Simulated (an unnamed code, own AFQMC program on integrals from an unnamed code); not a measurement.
# CH₂Si+ (doublet): quantum Monte Carlo beside coupled cluster, cc-pVDZ

How near does AFQMC come to the top of the ladder for CH₂Si+ (doublet)?

Program: unnamed code, Gaussian basis, and an in-house AFQMC program on its integrals; all values are calculated. Level of theory: cc-pVDZ, frozen cores. These are calculated values, not measurements.

Plan: PBE (unrestricted); r2SCAN (unrestricted); PBE0 (unrestricted); B3LYP (unrestricted); wB97M-V (unrestricted); B2PLYP (unrestricted); CCSD(T) on UHF; CCSDT(Q) on UHF; CCSD(T) on UHF; MP2 on UHF; Phaseless AFQMC, CISD trial on UHF; Phaseless AFQMC, single-determinant trial on UHF; Free-projection AFQMC, CISD trial on UHF; CCSD(T) on ROHF; CCSDT(Q) on ROHF; Phaseless AFQMC, CISD trial on ROHF; Phaseless AFQMC, single-determinant trial on ROHF; Free-projection AFQMC, CISD trial on ROHF.

1 further run of the same task is left out (it didn't finish).

### Step 1. The system

The geometry is a PBE0/def2-TZVP stationary point (not a proven minimum) of the parent state, kept for this charge and spin.

4 atoms, charge 1, spin multiplicity 2.

Atoms are counted from 1 here; the program's logs count them from 0.

Bond lengths: Si1–C2 1.820 Å, Si1–H3 1.492 Å, Si1–H4 1.492 Å. Angles: C2–Si1–H3 125.7°, C2–Si1–H4 125.7°, H3–Si1–H4 108.7°.

Geometry (Å):

```xyz
4
CH2Si
Si    0.0000    0.0000    0.4775
C     0.0000    0.0000   -1.3428
H     0.0000    1.2125    1.3475
H     0.0000   -1.2125    1.3475
```

### Step 2. PBE (unrestricted)

The input, in.yaml:

```yaml
crystal:
  periodic: [false, false, false]
  atoms:
    - {symbol: Si, position_ang: [0.000000, 0.000000, 0.477506]}
    - {symbol: C, position_ang: [0.000000, 0.000000, -1.342750]}
    - {symbol: H, position_ang: [0.000000, 1.212489, 1.347482]}
    - {symbol: H, position_ang: [0.000000, -1.212489, 1.347482]}
basis:
  gaussian: {orbitals: cc-pVDZ}
total_charge: 1
magnetization: {spin_polarized: true, initial_magnetization: 1}
hamiltonian: {xc: {name: PBE}}
output: {orbitals: {seedname: orbitals}}
```

Command:

```sh
dft run in.yaml --threads 1 --pin off --events-out ev --progress --plain --max-ram 1843MiB
```

Log:

```text
Functional definition: PBE
  name "PBE"
  cite "Perdew, Burke & Ernzerhof, Phys. Rev. Lett. 77, 3865 (1996) doi:10.1103/PhysRevLett.77.3865"
  parent pbe
  parameter kappa = 0.804
  parameter beta = 0.06672455060314922
  exchange = pbe_x(kappa = kappa, mu = beta*pi^2/3)
  correlation = pbe_c(beta = beta)
534 factors; their error is unknown
mean field evaluation 1: about -8923.0947 eV, gradient 2.0e1 eV
mean field evaluation 2: about -8900.6841 eV, gradient 4.8e1 eV
mean field evaluation 4: about -8925.9460 eV, gradient 2.6e0 eV
mean field evaluation 8: about -8926.0019 eV, gradient 8.1e-2 eV
mean field evaluation 16: about -8926.0019 eV, gradient 2.5e-5 eV
mean field evaluation 32: about -8923.0947 eV, gradient 2.0e1 eV
mean field evaluation 64: about -8924.9382 eV, gradient 1.7e-1 eV
mean field evaluation 96: about -8925.3135 eV, gradient 8.7e-1 eV
mean field evaluation 128: about -8926.1295 eV, gradient 9.3e-1 eV
mean field evaluation 160: about -8925.5397 eV, gradient 1.9e-1 eV
mean field -8926.13846177 eV, -328.0295381160 hartree, gradient 1.2e-5 eV, S^2 1.249857; 19 other end points of the search recorded, 0 dependent functions left out
reference -8926.13849080 eV, -328.0295391828 hartree; 11, 10 occupied and 31, 32 virtual orbitals, 534 factors
Total energy: -8926.13849080 eV, -328.0295391828 hartree
```

Wall time 9.5 s (1 thread of Arm Neoverse V2, shared host); peak memory 0.27 GiB.

From the report: ⟨S²⟩ of the determinant 1.250 (pure doublet: 0.75).

### Step 3. r2SCAN (unrestricted)

Edit in.yaml of step 2 so:

```diff
@@ -11,3 +11,2 @@
 magnetization: {spin_polarized: true, initial_magnetization: 1}
-hamiltonian: {xc: {name: PBE}}
-output: {orbitals: {seedname: orbitals}}
+hamiltonian: {xc: {name: r2SCAN}}
```

Launched as before.

Log, cut to the lines that bear on the results:

```text
Functional definition: r2SCAN
  name "r2SCAN"
  cite "Furness, Kaplan, Ning, Perdew & Sun, J. Phys. Chem. Lett. 11, 8208 (2020) doi:10.1021/acs.jpclett.0c02405"
  cite "Furness, Kaplan, Ning, Perdew & Sun, J. Phys. Chem. Lett. 11, 9248 (2020) doi:10.1021/acs.jpclett.0c03077"
  parent r2scan
[...]
534 factors; their error is unknown
[...]
mean field -8930.36461007 eV, -328.1848462014 hartree, gradient 1.4e-5 eV, S^2 1.399594; 16 other end points of the search recorded, 0 dependent functions left out
reference -8930.36461925 eV, -328.1848465389 hartree; 11, 10 occupied and 31, 32 virtual orbitals, 534 factors
Total energy: -8930.36461925 eV, -328.1848465389 hartree
```

Run time: 24 s. Hardware: 1 thread of Arm Neoverse V2, shared host; peak memory 0.27 GiB.

From the report: ⟨S²⟩ of the determinant 1.400 (pure doublet: 0.75). The determinant is far from a pure spin state, so its energy mixes those of several spin states (harmless only where they are near-degenerate, as at dissociation).

### Step 4. PBE0 (unrestricted)

Edit in.yaml of step 3 so:

```diff
@@ -11,2 +11,3 @@
 magnetization: {spin_polarized: true, initial_magnetization: 1}
-hamiltonian: {xc: {name: r2SCAN}}
+hamiltonian: {xc: {name: PBE0}}
+output: {orbitals: {seedname: orbitals}}
```

The command is unchanged.

Log, cut to the lines that bear on the results:

```text
Functional definition: PBE0
  name "PBE0"
  cite "Adamo & Barone, J. Chem. Phys. 110, 6158 (1999) doi:10.1063/1.478522"
  cite "Perdew, Burke & Ernzerhof, Phys. Rev. Lett. 77, 3865 (1996) doi:10.1103/PhysRevLett.77.3865"
  parent pbe
[...]
402 factors; integrals over basis functions are off by at most 1.3e-3 eV
[...]
mean field -8927.03307235 eV, -328.0624144485 hartree, gradient 1.1e-5 eV, S^2 1.308297; 7 other end points of the search recorded, 0 dependent functions left out
reference -8927.03309413 eV, -328.0624152490 hartree; 11, 10 occupied and 31, 32 virtual orbitals, 402 factors
Total energy: -8927.03309413 eV, -328.0624152490 hartree
```

Wall time 4.5 s (1 thread of Arm Neoverse V2, shared host); peak memory 0.27 GiB.

From the report: ⟨S²⟩ of the determinant 1.308 (pure doublet: 0.75). The determinant is far from a pure spin state, so its energy mixes those of several spin states (harmless only where they are near-degenerate, as at dissociation).

### Step 5. B3LYP (unrestricted)

Edit in.yaml of step 4 so:

```diff
@@ -11,3 +11,2 @@
 magnetization: {spin_polarized: true, initial_magnetization: 1}
-hamiltonian: {xc: {name: PBE0}}
-output: {orbitals: {seedname: orbitals}}
+hamiltonian: {xc: {name: B3LYP}}
```

Same command.

Log, cut to the lines that bear on the results:

```text
Functional definition: B3LYP
  name "B3LYP"
  cite "Stephens, Devlin, Chabalowski & Frisch, J. Phys. Chem. 98, 11623 (1994) doi:10.1021/j100096a001"
  cite "Becke, Phys. Rev. A 38, 3098 (1988) doi:10.1103/PhysRevA.38.3098"
  cite "Lee, Yang & Parr, Phys. Rev. B 37, 785 (1988) doi:10.1103/PhysRevB.37.785"
  cite "Vosko, Wilk & Nusair, Can. J. Phys. 58, 1200 (1980) doi:10.1139/p80-159"
[...]
402 factors; integrals over basis functions are off by at most 1.3e-3 eV
[...]
mean field -8932.38013757 eV, -328.2589154709 hartree, gradient 1.5e-5 eV, S^2 1.217654; 8 other end points of the search recorded, 0 dependent functions left out
reference -8932.38032892 eV, -328.2589225028 hartree; 11, 10 occupied and 31, 32 virtual orbitals, 402 factors
Total energy: -8932.38032892 eV, -328.2589225028 hartree
```

It took 4.8 s on 1 thread of Arm Neoverse V2, shared host; peak memory 0.27 GiB.

From the report: ⟨S²⟩ of the determinant 1.218 (pure doublet: 0.75).

### Step 6. wB97M-V (unrestricted)

Edit in.yaml of step 5 so:

```diff
@@ -11,2 +11,3 @@
 magnetization: {spin_polarized: true, initial_magnetization: 1}
-hamiltonian: {xc: {name: B3LYP}}
+hamiltonian: {xc: {name: wB97M-V}}
+output: {orbitals: {seedname: orbitals}}
```

Same command.

Log, cut to the lines that bear on the results:

```text
Functional definition: wB97M-V
  name "wB97M-V"
  cite "Mardirossian & Head-Gordon, J. Chem. Phys. 144, 214110 (2016) doi:10.1063/1.4952647"
  cite "Becke, J. Chem. Phys. 107, 8554 (1997) doi:10.1063/1.475007"
  cite "Vydrov & Van Voorhis, J. Chem. Phys. 133, 244103 (2010) doi:10.1063/1.3521275"
  # Of w^i u^j: cxij and so on, Table III.
[...]
  gx(w, u) = 1 - cx + cx01*u + cx10*w
  gss(w, u) = css00 + css04*u^4 + css10*w + css20*w^2 + css43*w^4*u^3
  gos(w, u) = cos00 + cos10*w + (cos20 + cos21*u)*w^2 + (cos60 + cos61*u)*w^6
[...]
      + integral(e_c_pw_mod_opposite_spin*gos(b97_w_opposite, b97_u_opposite)) + vv10(b, c)
402 factors; integrals over basis functions are off by at most 1.3e-3 eV
142 factors; integrals over basis functions are off by at most 9.2e-6 eV
[...]
mean field -8930.61408116 eV, -328.1940140950 hartree, gradient 5.7e-6 eV, S^2 0.840972; 6 other end points of the search recorded, 0 dependent functions left out
reference -8930.61411303 eV, -328.1940152660 hartree; 11, 10 occupied and 31, 32 virtual orbitals, 402 factors
Total energy: -8930.61411303 eV, -328.1940152660 hartree
```

It took 15 s on 1 thread of Arm Neoverse V2, shared host; peak memory 0.27 GiB.

From the report: ⟨S²⟩ of the determinant 0.841 (pure doublet: 0.75).

### Step 7. B2PLYP (unrestricted)

Edit in.yaml of step 6 so:

```diff
@@ -11,3 +11,3 @@
 magnetization: {spin_polarized: true, initial_magnetization: 1}
-hamiltonian: {xc: {name: wB97M-V}}
-output: {orbitals: {seedname: orbitals}}
+hamiltonian: {xc: {name: B2PLYP}}
+correlation: {electrons: outside_noble_gas}
```

Same command.

Log, cut to the lines that bear on the results:

```text
Functional definition: B2PLYP
  name "B2PLYP"
  cite "Grimme, J. Chem. Phys. 124, 034108 (2006) doi:10.1063/1.2148954"
  cite "Becke, Phys. Rev. A 38, 3098 (1988) doi:10.1103/PhysRevA.38.3098"
  cite "Lee, Yang & Parr, Phys. Rev. B 37, 785 (1988) doi:10.1103/PhysRevB.37.785"
[...]
402 factors; integrals over basis functions are off by at most 1.3e-3 eV
[...]
mean field -8925.86957393 eV, -328.0196566702 hartree, gradient 3.5e-6 eV, S^2 1.324202; 12 other end points of the search recorded, 0 dependent functions left out
6 core orbitals not correlated: weight in the atoms' cores, before any rotation towards them, 1.000 or more for the frozen orbitals, at most 0.000 for the correlated occupied ones
reference -8925.86969483 eV, -328.0196611132 hartree; 5, 4 occupied and 31, 32 virtual orbitals, 402 factors
second order -4.82778362 eV of doubles, -0.00000000 eV of singles
Total energy: -8927.17319641 eV, -328.0675639126 hartree
```

Wall time 9 s (1 thread of Arm Neoverse V2, shared host); peak memory 0.27 GiB.

From the report: ⟨S²⟩ of the determinant 1.324 (pure doublet: 0.75). The determinant is far from a pure spin state, so its energy mixes those of several spin states (harmless only where they are near-degenerate, as at dissociation).

### Step 8. CCSD(T) on UHF

Edit in.yaml of step 7 so:

```diff
@@ -11,3 +11,2 @@
 magnetization: {spin_polarized: true, initial_magnetization: 1}
-hamiltonian: {xc: {name: B2PLYP}}
-correlation: {electrons: outside_noble_gas}
+correlation: {method: ccsd_t, electrons: outside_noble_gas, hamiltonian_folder: ham}
```

The command is unchanged.

Log, cut to the lines that bear on the results:

```text
Functional definition: HF
  name "HF"
  cite "Fock, Z. Phys. 61, 126 (1930) doi:10.1007/BF01340294"
  parent pbe
[...]
402 factors; integrals over basis functions are off by at most 1.3e-3 eV
[...]
mean field -8911.18473348 eV, -327.4799987373 hartree, gradient 3.0e-6 eV, S^2 1.448923; 22 other end points of the search recorded, 0 dependent functions left out
determinant -8911.18473348 eV, -327.4799987373 hartree, with singles and doubles -8916.01039416 eV, -327.6573384964 hartree
determinant -8910.83321071 eV, -327.4670805141 hartree, with singles and doubles -8915.55611642 eV, -327.6406440976 hartree
determinant -8910.59734374 eV, -327.4584125628 hartree, with singles and doubles -8915.49647105 eV, -327.6384521704 hartree
determinant -8910.34792400 eV, -327.4492465563 hartree, with singles and doubles -8915.39190201 eV, -327.6346093293 hartree
[...]
determinant -8910.59734374 eV, -327.4584125628 hartree, with singles and doubles -8915.60707508 eV, -327.6425167938 hartree
determinant -8910.73297197 eV, -327.4633968081 hartree, with singles and doubles -8916.00666821 eV, -327.6572015702 hartree
determinant -8910.73297197 eV, -327.4633968081 hartree, with singles and doubles -8916.00840057 eV, -327.6572652335 hartree
6 core orbitals not correlated: weight in the atoms' cores, before any rotation towards them, 1.000 or more for the frozen orbitals, at most 0.000 for the correlated occupied ones
reference -8911.18473348 eV, -327.4799987373 hartree; 5, 4 occupied and 31, 32 virtual orbitals, 402 factors
second order -3.65645799 eV of doubles, -0.00000000 eV of singles
cycle   1  -4.84480198 eV  change   -7.1e-6 eV  update   5.5e-6
[...]
cycle   4  -4.84482126 eV  change   -1.7e-6 eV  update   1.7e-6
perturbative correction -0.16599619 eV, -0.0061002474 hartree
Total energy: -8916.19555093 eV, -327.6641428822 hartree
```

It took 7.5 s on 1 thread of Arm Neoverse V2, shared host; peak memory 0.27 GiB.

From the report: ⟨S²⟩ of the determinant 1.449 (pure doublet: 0.75); correlation -5.0108 eV; T1 0.039; largest double amplitude 0.10. The determinant is far from a pure spin state, so its energy mixes those of several spin states (harmless only where they are near-degenerate, as at dissociation).

This run also writes the integrals to the folder ham.

### Step 9. CCSDT(Q) on UHF

Edit in.yaml of step 8 so:

```diff
@@ -11,2 +11,2 @@
 magnetization: {spin_polarized: true, initial_magnetization: 1}
-correlation: {method: ccsd_t, electrons: outside_noble_gas, hamiltonian_folder: ham}
+correlation: {method: ccsdt_q, electrons: outside_noble_gas}
```

The command is unchanged.

Log, cut to the lines that bear on the results:

```text
Functional definition: HF
  name "HF"
  cite "Fock, Z. Phys. 61, 126 (1930) doi:10.1007/BF01340294"
  parent pbe
[...]
784 factors; integrals over basis functions are off by at most 2.1e-7 eV
[...]
mean field -8911.18477401 eV, -327.4800002267 hartree, gradient 1.4e-6 eV, S^2 1.448924; 22 other end points of the search recorded, 0 dependent functions left out
determinant -8911.18477401 eV, -327.4800002267 hartree, with singles and doubles -8916.01042983 eV, -327.6573398074 hartree
determinant -8910.83325064 eV, -327.4670819814 hartree, with singles and doubles -8915.55615115 eV, -327.6406453739 hartree
determinant -8910.59738654 eV, -327.4584141355 hartree, with singles and doubles -8915.49650527 eV, -327.6384534282 hartree
determinant -8910.34796723 eV, -327.4492481449 hartree, with singles and doubles -8915.39193590 eV, -327.6346105745 hartree
[...]
determinant -8910.59738654 eV, -327.4584141355 hartree, with singles and doubles -8915.60710839 eV, -327.6425180177 hartree
determinant -8910.73301071 eV, -327.4633982318 hartree, with singles and doubles -8916.00670658 eV, -327.6572029803 hartree
determinant -8910.73301071 eV, -327.4633982318 hartree, with singles and doubles -8916.00843935 eV, -327.6572666585 hartree
6 core orbitals not correlated: weight in the atoms' cores, before any rotation towards them, 1.000 or more for the frozen orbitals, at most 0.000 for the correlated occupied ones
reference -8911.18477401 eV, -327.4800002267 hartree; 5, 4 occupied and 31, 32 virtual orbitals, 784 factors
second order -3.65648567 eV of doubles, -0.00000000 eV of singles
cycle   1  -4.39093210 eV  change   -7.3e-1 eV  update   8.0e-2
[...]
cycle  52  -5.02677475 eV  change    2.4e-9 eV  update   1.0e-7
perturbative correction -0.01506066 eV, -0.0005534691 hartree
Total energy: -8916.22660941 eV, -327.6652842605 hartree
```

Run time: 29 s. Hardware: 1 thread of Arm Neoverse V2, shared host; peak memory 0.27 GiB.

From the report: ⟨S²⟩ of the determinant 1.449 (pure doublet: 0.75); correlation -5.0418 eV; T1 0.150; largest double amplitude 0.18. The determinant is far from a pure spin state, so its energy mixes those of several spin states (harmless only where they are near-degenerate, as at dissociation).

### Step 10. CCSD(T) on UHF

Edit in.yaml of step 9 so:

```diff
@@ -8,5 +8,5 @@
 basis:
-  gaussian: {orbitals: cc-pVDZ}
+  gaussian: {orbitals: def2-TZVPP}
 total_charge: 1
 magnetization: {spin_polarized: true, initial_magnetization: 1}
-correlation: {method: ccsdt_q, electrons: outside_noble_gas}
+correlation: {method: ccsd_t, electrons: outside_noble_gas}
```

The command is unchanged.

Log, cut to the lines that bear on the results:

```text
Functional definition: HF
  name "HF"
  cite "Fock, Z. Phys. 61, 126 (1930) doi:10.1007/BF01340294"
  parent pbe
[...]
590 factors; integrals over basis functions are off by at most 1.2e-3 eV
[...]
mean field -8911.79998902 eV, -327.5026089613 hartree, gradient 1.5e-6 eV, S^2 1.476974; 24 other end points of the search recorded, 0 dependent functions left out
determinant -8911.79998902 eV, -327.5026089613 hartree, with singles and doubles -8917.58311080 eV, -327.7151347671 hartree
determinant -8911.25845370 eV, -327.4827079054 hartree, with singles and doubles -8917.08494910 eV, -327.6968276621 hartree
determinant -8911.02429121 eV, -327.4741025927 hartree, with singles and doubles -8916.99740526 eV, -327.6936104853 hartree
determinant -8910.84838176 eV, -327.4676380399 hartree, with singles and doubles -8916.95964742 eV, -327.6922229102 hartree
[...]
determinant -8911.25845370 eV, -327.4827079054 hartree, with singles and doubles -8917.03434905 eV, -327.6949681445 hartree
determinant -8911.30441879 eV, -327.4843970914 hartree, with singles and doubles -8917.60965381 eV, -327.7161102045 hartree
determinant -8911.30441879 eV, -327.4843970914 hartree, with singles and doubles -8917.47777378 eV, -327.7112637031 hartree
6 core orbitals not correlated: weight in the atoms' cores, before any rotation towards them, 1.000 or more for the frozen orbitals, at most 0.000 for the correlated occupied ones
reference -8911.79998902 eV, -327.5026089613 hartree; 5, 4 occupied and 90, 91 virtual orbitals, 590 factors
second order -4.54104354 eV of doubles, -0.00000000 eV of singles
cycle   1  -5.69619877 eV  change   -3.3e-7 eV  update   6.1e-6
[...]
cycle   5  -5.69619084 eV  change    3.8e-6 eV  update   3.5e-6
perturbative correction -0.22571490 eV, -0.0082948697 hartree
Total energy: -8917.72189476 eV, -327.7202349833 hartree
```

It took 55 s on 1 thread of Arm Neoverse V2, shared host; peak memory 0.59 GiB.

From the report: ⟨S²⟩ of the determinant 1.477 (pure doublet: 0.75); correlation -5.9219 eV; T1 0.044; largest double amplitude 0.08. The determinant is far from a pure spin state, so its energy mixes those of several spin states (harmless only where they are near-degenerate, as at dissociation).

### Step 11. MP2 on UHF

Edit in.yaml of step 10 so:

```diff
@@ -8,5 +8,5 @@
 basis:
-  gaussian: {orbitals: def2-TZVPP}
+  gaussian: {orbitals: "def2-QZVPP.json"}
 total_charge: 1
 magnetization: {spin_polarized: true, initial_magnetization: 1}
-correlation: {method: ccsd_t, electrons: outside_noble_gas}
+correlation: {method: mp2, electrons: outside_noble_gas}
```

Launched as before.

Log, cut to the lines that bear on the results:

```text
Functional definition: HF
  name "HF"
  cite "Fock, Z. Phys. 61, 126 (1930) doi:10.1007/BF01340294"
  parent pbe
[...]
1102 factors; integrals over basis functions are off by at most 1.1e-3 eV
[...]
mean field -8912.08708594 eV, -327.5131595788 hartree, gradient 5.7e-6 eV, S^2 1.478421; 22 other end points of the search recorded, 0 dependent functions left out
6 core orbitals not correlated: weight in the atoms' cores, before any rotation towards them, 1.000 or more for the frozen orbitals, at most 0.000 for the correlated occupied ones
reference -8912.08708594 eV, -327.5131595788 hartree; 5, 4 occupied and 176, 177 virtual orbitals, 1102 factors
second order -4.89723085 eV of doubles, -0.00000000 eV of singles
Total energy: -8916.98431680 eV, -327.6931294932 hartree
```

Run time: 49 s. Hardware: 1 thread of Arm Neoverse V2, shared host; peak memory 0.35 GiB.

From the report: ⟨S²⟩ of the determinant 1.478 (pure doublet: 0.75). The determinant is far from a pure spin state, so its energy mixes those of several spin states (harmless only where they are near-degenerate, as at dissociation).

(Continued in part 2 of 2.)
